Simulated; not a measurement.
**SiH3+ (singlet): correlated methods under varied settings**

What do other methods and options give for SiH3+ (singlet) at this geometry, and how long do they take?

The runs use an electronic-structure code, Gaussian basis; the settings change from run to run.

20 further runs of the same task are left out: 2 for a known fault of the program, 10 that didn't finish, 8 set aside as unsound or not needed.

## 1. The geometry

The geometry is a PBE0/def2-TZVP stationary point (not a proven minimum) of the parent state, kept for this charge and spin.

4 atoms, charge 1, spin multiplicity 1.

Atoms are counted from 1 here; the program's logs count them from 0.

Bond lengths: Si1–H2 1.486 Å, Si1–H3 1.486 Å, Si1–H4 1.486 Å. Angles: H2–Si1–H3 111.3°, H2–Si1–H4 111.3°, H3–Si1–H4 111.3°.

## 2. CCSDT(Q)/B on RHF/STO-3G

in.yaml

```yaml
crystal:
  periodic: [false, false, false]
  atoms:
    - {symbol: Si, position_ang: [0.000090, -0.000062, -0.043737]}
    - {symbol: H, position_ang: [1.415348, 0.014593, 0.409118]}
    - {symbol: H, position_ang: [-0.721058, 1.220018, 0.403029]}
    - {symbol: H, position_ang: [-0.696788, -1.232882, 0.406559]}
basis:
  gaussian: {orbitals: STO-3G, point_charges: [{charge: -1.00, position_ang: [4.565, 0.934, -0.153]}]}
total_charge: 1
magnetization: {spin_polarized: false}
correlation: {method: ccsdt_q_b, electrons: outside_noble_gas}
```

Run with:

```
dft run in.yaml --threads 1 --pin off --events-out ev --progress --plain --max-ram 2393MiB
```

The program printed:

```text
Functional definition: HF
  name "HF"
  cite "Fock, Z. Phys. 61, 126 (1930) doi:10.1007/BF01340294"
  parent pbe
  exchange = exact_x
  correlation = 0
183 factors; integrals over basis functions are off by at most 2.4e-8 eV
mean field evaluation 1: about -7813.8058 eV, gradient 8.5e0 eV
mean field evaluation 2: about -7813.7951 eV, gradient 8.4e0 eV
mean field evaluation 4: about -7814.1478 eV, gradient 3.1e-1 eV
mean field evaluation 8: about -7814.1481 eV, gradient 6.3e-7 eV
mean field evaluation 16: about -7814.1481 eV, gradient 3.4e-3 eV
mean field -7814.14810000 eV, -287.1646460551 hartree, gradient 7.3e-6 eV, S^2 0.000000; 1 other end points of the search recorded, 0 dependent functions left out
5 core orbitals not correlated: weight in the atoms' cores, before any rotation towards them, 1.000 or more for the frozen orbitals, at most 0.000 for the correlated occupied ones
reference -7814.14810000 eV, -287.1646460551 hartree; 3, 3 occupied and 4, 4 virtual orbitals, 183 factors
second order -1.10864329 eV of doubles, -0.00000000 eV of singles
cycle   1  -1.47957055 eV  change   -3.7e-1 eV  update   5.4e-2
cycle   2  -1.71085776 eV  change   -2.3e-1 eV  update   2.3e-2
cycle   3  -1.71772159 eV  change   -6.9e-3 eV  update   3.7e-3
cycle   4  -1.71954232 eV  change   -1.8e-3 eV  update   8.5e-4
cycle   5  -1.71894925 eV  change    5.9e-4 eV  update   2.4e-4
cycle   6  -1.71890263 eV  change    4.7e-5 eV  update   9.0e-5
cycle   7  -1.71896167 eV  change   -5.9e-5 eV  update   3.4e-5
cycle   8  -1.71892972 eV  change    3.2e-5 eV  update   1.4e-5
cycle   9  -1.71894437 eV  change   -1.5e-5 eV  update   3.2e-6
cycle  10  -1.71894052 eV  change    3.9e-6 eV  update   7.1e-7
cycle  11  -1.71894081 eV  change   -2.8e-7 eV  update   1.8e-7
perturbative correction -0.00040842 eV, -0.0000150093 hartree
Total energy: -7815.86744923 eV, -287.2278309739 hartree
```

Wall time 0.12 s (1 thread of Arm Neoverse V1, shared host).

From the report: correlation -1.7193 eV; T1 0.007; largest double amplitude 0.09.

## 3. CCSD on UHF/6-31G

in.yaml

```yaml
crystal:
  periodic: [false, false, false]
  atoms:
    - {symbol: Si, position_ang: [0.000090, -0.000062, -0.043737]}
    - {symbol: H, position_ang: [1.415348, 0.014593, 0.409118]}
    - {symbol: H, position_ang: [-0.721058, 1.220018, 0.403029]}
    - {symbol: H, position_ang: [-0.696788, -1.232882, 0.406559]}
basis:
  gaussian: {orbitals: 6-31G}
total_charge: 1
magnetization: {spin_polarized: true, initial_magnetization: 0}
correlation: {method: ccsd, electrons: outside_noble_gas}
output: {forces: true}
```

Launched as before.

The program printed, shortened:

```text
Functional definition: HF
  name "HF"
  cite "Fock, Z. Phys. 61, 126 (1930) doi:10.1007/BF01340294"
  parent pbe
[...]
236 factors; integrals over basis functions are off by at most 1.8e-4 eV
[...]
mean field -7898.27939251 eV, -290.2564140286 hartree, gradient 2.1e-6 eV, S^2 0.000000; 1 other end points of the search recorded, 0 dependent functions left out
5 core orbitals not correlated: weight in the atoms' cores, before any rotation towards them, 1.000 or more for the frozen orbitals, at most 0.000 for the correlated occupied ones
reference -7898.27939251 eV, -290.2564140286 hartree; 3, 3 occupied and 11, 11 virtual orbitals, 236 factors
second order -1.32673617 eV of doubles, -0.00000000 eV of singles
cycle   1  -1.69264163 eV  change   -3.7e-1 eV  update   5.2e-2
[...]
cycle   9  -1.88877242 eV  change   -1.6e-6 eV  update   4.6e-7
[...]
Total energy: -7900.16816493 eV, -290.3258251349 hartree
Atom 0 at     0.000090    -0.000062    -0.043737 Å, force    -0.005450     0.003762     2.651469 eV/Å
Atom 1 at     1.415348     0.014593     0.409118 Å, force     0.692889     0.005586    -0.882414 eV/Å
Atom 2 at    -0.721058     1.220018     0.403029 Å, force    -0.349641     0.593805    -0.885389 eV/Å
Atom 3 at    -0.696788    -1.232882     0.406559 Å, force    -0.337798    -0.603153    -0.883666 eV/Å
Dipole moment:     0.000463    -0.000321    -0.226029 e Å
```

Wall time 0.3 s (1 thread of Arm Neoverse V1, shared host).

From the report: ⟨S²⟩ of the determinant 0.000 (pure singlet: 0.00); correlation -1.8888 eV; T1 0.009; largest double amplitude 0.05.

## 4. CCSDT/cc-pVDZ

Changes to in.yaml since step 3:

```diff
@@ -8,6 +8,7 @@
 basis:
-  gaussian: {orbitals: 6-31G}
+  gaussian: {orbitals: cc-pVDZ}
 total_charge: 1
 magnetization: {spin_polarized: true, initial_magnetization: 0}
-correlation: {method: ccsd, electrons: outside_noble_gas}
-output: {forces: true}
+hamiltonian: {xc: {name: PBE}, pseudopotentials: {relativity: none}}
+correlation: {method: ccsdt, electrons: outside_noble_gas}
+scf: {omitted_lower_state_checks: [cluster_reference]}
```

The command is unchanged.

The program printed, shortened:

```text
Functional definition: PBE
  name "PBE"
  cite "Perdew, Burke & Ernzerhof, Phys. Rev. Lett. 77, 3865 (1996) doi:10.1103/PhysRevLett.77.3865"
  parent pbe
[...]
615 factors; integrals over basis functions are off by at most 1.1e-7 eV
[...]
mean field -7911.34566638 eV, -290.7365907369 hartree, gradient 1.3e-7 eV, S^2 0.000000; 0 other end points of the search recorded, 0 dependent functions left out
5 core orbitals not correlated: weight in the atoms' cores, before any rotation towards them, 1.000 or more for the frozen orbitals, at most 0.000 for the correlated occupied ones
reference -7899.59510363 eV, -290.3047655205 hartree; 3, 3 occupied and 25, 25 virtual orbitals, 615 factors
second order -2.46485949 eV of doubles, -0.16389973 eV of singles
cycle   1  -3.09055862 eV  change   -4.7e-1 eV  update   5.2e-2
[...]
cycle  11  -3.33312172 eV  change   -6.3e-8 eV  update   3.6e-7
Total energy: -7902.92822535 eV, -290.4272554845 hartree
Checks for a lower state left out: cluster_reference
```

Wall time 1.9 s (1 thread of Arm Neoverse V1, shared host).

From the report: ⟨S²⟩ of the determinant 0.000 (pure singlet: 0.00); correlation -3.3331 eV; T1 0.020; largest double amplitude 0.05. The orbitals are Kohn-Sham ones, so correlation energy and T1 don't compare with those on Hartree-Fock orbitals.

## 5. MP2 on UHF/cc-pVDZ

Changes to in.yaml since step 4:

```diff
@@ -11,4 +11,3 @@
 magnetization: {spin_polarized: true, initial_magnetization: 0}
-hamiltonian: {xc: {name: PBE}, pseudopotentials: {relativity: none}}
-correlation: {method: ccsdt, electrons: outside_noble_gas}
-scf: {omitted_lower_state_checks: [cluster_reference]}
+correlation: {method: mp2, electrons: outside_noble_gas}
+output: {forces: true}
```

The command is unchanged.

The program printed, shortened:

```text
Functional definition: HF
  name "HF"
  cite "Fock, Z. Phys. 61, 126 (1930) doi:10.1007/BF01340294"
  parent pbe
[...]
311 factors; integrals over basis functions are off by at most 1.1e-3 eV
[...]
mean field -7899.88617834 eV, -290.3154623187 hartree, gradient 1.1e-6 eV, S^2 0.000000; 0 other end points of the search recorded, 0 dependent functions left out
5 core orbitals not correlated: weight in the atoms' cores, before any rotation towards them, 1.000 or more for the frozen orbitals, at most 0.000 for the correlated occupied ones
reference -7899.88617834 eV, -290.3154623187 hartree; 3, 3 occupied and 25, 25 virtual orbitals, 311 factors
second order -2.34217023 eV of doubles, -0.00000000 eV of singles
[...]
Total energy: -7902.22834857 eV, -290.4015354871 hartree
Atom 0 at     0.000090    -0.000062    -0.043737 Å, force    -0.006970     0.004814     3.393041 eV/Å
Atom 1 at     1.415348     0.014593     0.409118 Å, force     0.227624     0.000625    -1.130552 eV/Å
Atom 2 at    -0.721058     1.220018     0.403029 Å, force    -0.112257     0.192389    -1.131525 eV/Å
Atom 3 at    -0.696788    -1.232882     0.406559 Å, force    -0.108396    -0.197828    -1.130964 eV/Å
Dipole moment:     0.000501    -0.000347    -0.244627 e Å
```

It took 0.27 s on 1 thread of Arm Neoverse V1, shared host.

From the report: ⟨S²⟩ of the determinant 0.000 (pure singlet: 0.00).

## 6. HF/STO-3G

Changes to in.yaml since step 5:

```diff
@@ -8,6 +8,7 @@
 basis:
-  gaussian: {orbitals: cc-pVDZ}
+  gaussian: {orbitals: STO-3G}
 total_charge: 1
-magnetization: {spin_polarized: true, initial_magnetization: 0}
-correlation: {method: mp2, electrons: outside_noble_gas}
-output: {forces: true}
+magnetization: {spin_polarized: false}
+hamiltonian: {xc: hf}
+accuracy: high
+output: {forces: true, orbitals: {seedname: orbitals}}
```

Same command.

The program printed, shortened:

```text
Functional definition: HF
  name "HF"
  cite "Fock, Z. Phys. 61, 126 (1930) doi:10.1007/BF01340294"
  parent pbe
[...]
183 factors; integrals over basis functions are off by at most 7.9e-9 eV
[...]
mean field -7811.04340165 eV, -287.0505504953 hartree, gradient 2.6e-8 eV, S^2 0.000000; 0 other end points of the search recorded, 0 dependent functions left out
[...]
reference -7811.04340165 eV, -287.0505504953 hartree; 8, 8 occupied and 4, 4 virtual orbitals, 183 factors
Total energy: -7811.04340165 eV, -287.0505504953 hartree
Atom 0 at     0.000090    -0.000062    -0.043737 Å, force    -0.010050     0.006942     4.893229 eV/Å
Atom 1 at     1.415348     0.014593     0.409118 Å, force    -0.767650    -0.009945    -1.632642 eV/Å
Atom 2 at    -0.721058     1.220018     0.403029 Å, force     0.395457    -0.666215    -1.629332 eV/Å
Atom 3 at    -0.696788    -1.232882     0.406559 Å, force     0.382243     0.669218    -1.631254 eV/Å
Dipole moment:     0.000553    -0.000383    -0.269592 e Å
```

Run time: 0.09 s. Hardware: 1 thread of Arm Neoverse V1, shared host.

## 7. CCSDT(Q)/6-31G

Changes to in.yaml since step 6:

```diff
@@ -8,7 +8,7 @@
 basis:
-  gaussian: {orbitals: STO-3G}
+  gaussian: {orbitals: 6-31G}
 total_charge: 1
-magnetization: {spin_polarized: false}
-hamiltonian: {xc: hf}
-accuracy: high
-output: {forces: true, orbitals: {seedname: orbitals}}
+magnetization: {spin_polarized: true, initial_magnetization: 0}
+hamiltonian: {xc: {name: r2SCAN}}
+correlation: {method: ccsdt_q, electrons: valence, diis_vectors: 12}
+scf: {lower_state_search: off}
```

Launched as before.

The program printed, shortened:

```text
Functional definition: r2SCAN
  name "r2SCAN"
  cite "Furness, Kaplan, Ning, Perdew & Sun, J. Phys. Chem. Lett. 11, 8208 (2020) doi:10.1021/acs.jpclett.0c02405"
  cite "Furness, Kaplan, Ning, Perdew & Sun, J. Phys. Chem. Lett. 11, 9248 (2020) doi:10.1021/acs.jpclett.0c03077"
  parent r2scan
[...]
399 factors; integrals over basis functions are off by at most 3.2e-8 eV
[...]
mean field -7913.62915859 eV, -290.8205075276 hartree, gradient 1.1e-7 eV, S^2 0.000000; 0 other end points of the search recorded, 0 dependent functions left out
5 core orbitals not correlated: weight in the atoms' cores, before any rotation towards them, 1.000 or more for the frozen orbitals, at most 0.000 for the correlated occupied ones
reference -7898.16637152 eV, -290.2522605839 hartree; 3, 3 occupied and 11, 11 virtual orbitals, 399 factors
second order -1.36954234 eV of doubles, -0.06766525 eV of singles
cycle   1  -1.79095706 eV  change   -3.6e-1 eV  update   5.1e-2
[...]
cycle  10  -1.99851425 eV  change   -5.3e-7 eV  update   4.4e-7
perturbative correction -0.00048024 eV, -0.0000176486 hartree
Total energy: -7900.16536601 eV, -290.3257222765 hartree
Checks for a lower state left out: stability, starts, cluster_reference, orbital_swaps, neighbouring_geometries, increment
```

Run time: 2.6 s. Hardware: 1 thread of Arm Neoverse V1, shared host.

From the report: ⟨S²⟩ of the determinant 0.000 (pure singlet: 0.00); correlation -1.9990 eV; T1 0.012; largest double amplitude 0.06. The orbitals are Kohn-Sham ones, so correlation energy and T1 don't compare with those on Hartree-Fock orbitals.

## 8. The runs in one table

```csv
level,correlated,functions,energy (eV),time
CCSDT(Q)/B on RHF/STO-3G (beside a point charge),outside noble gas,12,-7815.8674,0.12 s
CCSD on UHF/6-31G,outside noble gas,19,-7900.1682,0.3 s
CCSDT/cc-pVDZ (on PBE orbitals),outside noble gas,33,-7902.9282,1.9 s
MP2 on UHF/cc-pVDZ,outside noble gas,33,-7902.2283,0.27 s
HF/STO-3G,,12,-7811.0434,0.09 s
CCSDT(Q)/6-31G (on r2SCAN orbitals),valence,19,-7900.1654,2.6 s
```

## 9. Results

| quantity | value |
| --- | --- |
| runs | 6 |
| quickest | HF/STO-3G, 0.09 s |
| slowest | CCSDT(Q)/6-31G (on r2SCAN orbitals), 2.6 s |

Total energies in different bases, with other cores or another treatment of relativity can't be set against each other. CCSDT(Q)/6-31G (on r2SCAN orbitals) took 29 times as long as HF/STO-3G; the jobs differ in more than the method.
